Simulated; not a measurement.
According to the unnamed program at the PBE level (PAW), TiPbO$_{3}$ in the cubic perovskite structure (Pm-3m) relaxes to a = 3.967 Å. Ti has 6 nearest neighbours from 1.98 Å (octahedral); Pb has 12 nearest neighbours from 2.80 Å (cuboctahedral). Its formation energy from the elements is -2.25 eV/atom, with no fitted shifts.

The Kohn–Sham gap is 1.66 eV (smallest direct gap 1.67 eV). The valence maximum lies at X and the conduction minimum at Γ. Gap from PBE with spin–orbit coupling: 1.62 eV. The hole mass is 0.24, 0.77, 0.77 mₑ (principal values).

An equation-of-state fit gives a bulk modulus of 173 GPa.

Measured, for comparison: a (Å) 3.930 [0 K or low temperature; 0 K; as given in D. I. Bilc, R. Orlando, R. Shaltaf et al., Physical Review B (2008), arXiv:0805.0753] against 3.967. The calculation is for a static lattice.

This is a known high-temperature phase of the composition, computed here at zero pressure and temperature. The cell was relaxed with PBE under the symmetry of its start; whether a distortion lowers the energy is not shown. The run is not spin-polarised. The references are the lowest solids computed at this level, not always the standard phases (solids in place of the gases). Spin–orbit coupling is left out wherever it is not named.

Potentials: the earlier of the program's two PAW sets.
